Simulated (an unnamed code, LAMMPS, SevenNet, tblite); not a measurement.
# Ladder of methods for the elastic constant C11 of wurtzite ZnO

Reference value: 207 GPa (measured, temperature not stated, not corrected to a static lattice; as tabulated in Oses et al. (2018), arXiv:1811.08464).

```csv
level (code),value (GPa),cell (Å³/atom)
"ionic model pedone2006 (rigid ions, LAMMPS)",213,11.63
GFN1-xTB (tblite),66.4,15.51
SevenNet-l3i5,188,12.42
LDA (unnamed code),[?],11.33
PBE (unnamed code),188,12.32
PBEsol (unnamed code),203,11.78
PBE-D3(BJ) (unnamed code),[?],12.05
r²SCAN (unnamed code),[?],11.81
HSE06 (unnamed code),213,11.94
```

Task: Complete the blanks.

Result: 
- LDA (unnamed code), value (GPa): 221
- PBE-D3(BJ) (unnamed code), value (GPa): 192
- r²SCAN (unnamed code), value (GPa): 210

Differences against the reference: ionic model pedone2006 +2.9 %, GFN1-xTB -68 %, SevenNet-l3i5 -9.2 %, LDA +6.8 %, PBE -9.2 %, PBEsol -1.9 %, PBE-D3(BJ) -7.2 %, r²SCAN +1.4 %, HSE06 +2.9 %.

The reference's temperature isn't stated, so close values are not ranked against it. Off by more than 25 %, or 35 % on the side where a correction would as a rule narrow the miss (bounds picked here): GFN1-xTB (-68 %).

The measured value isn't corrected to a static lattice, so vibrations enter the comparison. A static lattice is as a rule stiffer than a warm one, by over a tenth in soft solids.  GFN1-xTB: the relaxed volume lies over a fifth from the starting cell. GFN1-xTB: the method was fitted mainly to molecules. GFN1-xTB: the run uses a supercell at the zone centre in place of a k mesh. PBE-D3(BJ): the dispersion coefficients are held fixed in the derivatives. Each level is taken at its own relaxed cell. Cutoffs and k meshes differ between the levels. The unnamed code's density-functional and Hartree–Fock values are scalar-relativistic unless marked +SOC, with PAW data made under PBE.

Empirical potentials (ionic model pedone2006) are fitted to chosen data: where that held the value shown, agreement is built in, and what lay outside the fit can be far off. Machine-learned potentials (SevenNet-l3i5) are trained on DFT data: a solid inside that data is no test of them.

Differences are worked out from the printed values.
